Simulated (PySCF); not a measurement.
**Diamond**

Computed with PBE (PySCF, GTH pseudopotentials, Gaussian basis).

Cell (relaxed at this level):

Space group Fd-3m, origin choice 1 (No. 227); a = 3.5722 Å, b = 3.5722 Å, c = 3.5722 Å, α = 90.00°, β = 90.00°, γ = 90.00°

| atom | site | symmetry | x | y | z |
|---|---|---|---|---|---|
| C | 8b | -43m | 0.5000 | 0.5000 | 0.5000 |
(The calculation used a cell of 2 atoms; values per cell refer to that cell.)

| Property | Result |
|---|---|
| bulk modulus | 435 GPa ± 10 |
| cohesive energy | 7.72 eV/atom ± 0.04 |
| pressure derivative B′ of the bulk modulus | 3.7 |

Measured, for comparison: bulk modulus 455 GPa (0 K value with the zero-point phonon effect removed; as tabulated in Mejia-Rodriguez and Trickey (2018), arXiv:1807.09216); cohesive energy 7.55 eV/atom (static lattice: zero-point vibration energy added; as tabulated in Mejia-Rodriguez and Trickey (2018), arXiv:1807.09216). Computed (rounded) less measured: bulk modulus -4 %, cohesive energy +0.17 eV/atom.

A ± is a rounded minimum uncertainty, set by how far this computational setup scatters against published Hartree–Fock and MP2 values for nine solids.

Cost on a shared machine: roughly 9 core-hours.
